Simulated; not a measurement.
According to r²SCAN in a plane-wave PAW code, CaS in the rock salt structure (Fm-3m) relaxes to a = 5.696 Å. Ca has 6 nearest neighbours from 2.85 Å (octahedral); S has 6 nearest neighbours from 2.85 Å (octahedral). Its formation energy from the elements is -2.46 eV/atom, with no fitted shifts.

The Kohn–Sham gap is 2.80 eV (indirect). The valence maximum lies at Γ and the conduction minimum at X (3 equivalent valleys). The screened hybrid HSE06 puts the gap at 3.41 eV. Electrons at the band edge weigh 0.31, 0.31, 1.4 mₑ (principal values).

An equation-of-state fit gives a bulk modulus of 61.4 GPa. The relaxed-ion elastic constants in GPa are C11 = 136, C12 = 23.9, C44 = 36.2. The elastic constants imply a Debye temperature near 472 K. Perturbation theory gives ε∞ = 4.59. Letting the ions move raises it to ε0 = 10.8. Born charges are Ca +2.33, S -2.33 e. The phonon dispersion is stable (no imaginary branch). Without the LO–TO term the highest mode at Γ lies at 229 cm^-1. Bader charges are Ca +1.52, S -1.52 e.

Measured, for comparison: gap (eV) 4.43 [temperature not stated; as given in David Waroquiers, Aurélien Lherbier, Anna Miglio et al., Physical Review B (2013), arXiv:1302.6756] against 2.80; HSE06 3.41; a (Å) 5.689 [room temperature; as given in M J Lucero, T M Henderson, G E Scuseria, Journal of Physics Condensed Matter (2012), arXiv:1111.4515] against 5.696; B₀ (GPa) 64.0 [temperature not stated; as given in S. C. Rakesh Roshan, N. Yedukondalu, Rajmohan Muthaiah et al., ACS Applied Energy Materials (2021), arXiv:2110.13857] against 61.4. The calculation is for a static lattice.

Symmetry was held in the r²SCAN relaxation. The references are the lowest solids computed at this level, not always the standard phases.

Potentials: the later of the program's two PAW sets.
